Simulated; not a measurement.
**Computed properties of Ti₅Ge₃**

Ti₅Ge₃:
```xyz
16
Lattice="7.4978 0.0000 0.0000 -3.7489 6.4933 0.0000 0.0000 0.0000 5.1465" Properties=species:S:1:pos:R:3 pbc="T T T"
Ge     4.5743     0.0000     1.2866
Ge     2.2871     3.9615     3.8599
Ge    -2.2871     3.9615     1.2866
Ge     2.9235     0.0000     3.8599
Ge     1.4618     2.5318     1.2866
Ge    -1.4618     2.5318     3.8599
Ti     0.0000     4.3289     0.0000
Ti     3.7489     2.1644     2.5733
Ti     3.7489     2.1644     0.0000
Ti     0.0000     4.3289     2.5733
Ti     1.8771     0.0000     1.2866
Ti     0.9385     1.6256     3.8599
Ti    -0.9385     1.6256     1.2866
Ti     5.6207     0.0000     3.8599
Ti     2.8104     4.8677     1.2866
Ti    -2.8104     4.8677     3.8599
```

Space group P6_3/mcm (No. 193); conventional cell a = 7.498 Å, b = 7.498 Å, c = 5.147 Å, α = 90.00°, β = 90.00°, γ = 120.00°.

Method: DFT-PBEsol with PAW potentials. Structure relaxed to zero pressure with the same functional. Other levels are named where they apply.

### Cell and energy

- Volume per atom = 15.66 Å³
- Density = 6.06 g/cm³
- Formation energy from the elements (no fitted shifts) = -0.77 eV/atom

### Electronic structure

* **Electronic character**: metallic (no gap)
* **Density of states at the Fermi level**: 0.55 states/eV per atom (mean over ±0.08 eV)

### Mechanics

- Bulk modulus (Birch–Murnaghan fit) = 141 GPa
- Pressure derivative B′ = 4.3
- Elastic constants (relaxed ions, GPa) = C11 = 271, C12 = 123, C13 = 54.9, C33 = 274, C44 = 80.5
- Mechanical stability = stable (all eigenvalues of C positive)
- Hill bulk and shear moduli = 142 and 84.5 GPa
- Young's modulus = 211 GPa
- Poisson's ratio = 0.25
- Debye temperature from the elastic constants = 493 K

Measured values beside these (the calculation is for a static lattice, so differences also hold thermal and zero-point effects unless the basis says static lattice):

| quantity | measured | PBEsol | basis and source |
|---|---|---|---|
| ΔH_f (eV/atom) | -0.73 | -0.77 | room temperature; 298 K; as given in Amanda Wang, Ryan Kingsbury, Matthew McDermott et al., Scientific Reports (2021), doi:10.1038/s41598-021-94550-5 |

The workflow started from an entry of the Crystallography Open Database (COD). Whether it is the stable phase at ambient conditions was not checked. The PBEsol relaxation kept the symmetry of its start; its stability against distortions is not shown here. No spin polarisation was allowed. As this level gives no gap, shear constants depend on the k-mesh and smearing (Fermi–Dirac, 0.1 eV here). On the denser mesh and wider smearing of the elastic run this cell carries a stress of 0.3 GPa. The references are the lowest solids computed at this level, not always the standard phases. Scalar-relativistic: spin–orbit coupling is off unless named, which matters more the heavier the elements.

Potentials: the later of the program's two PAW sets.
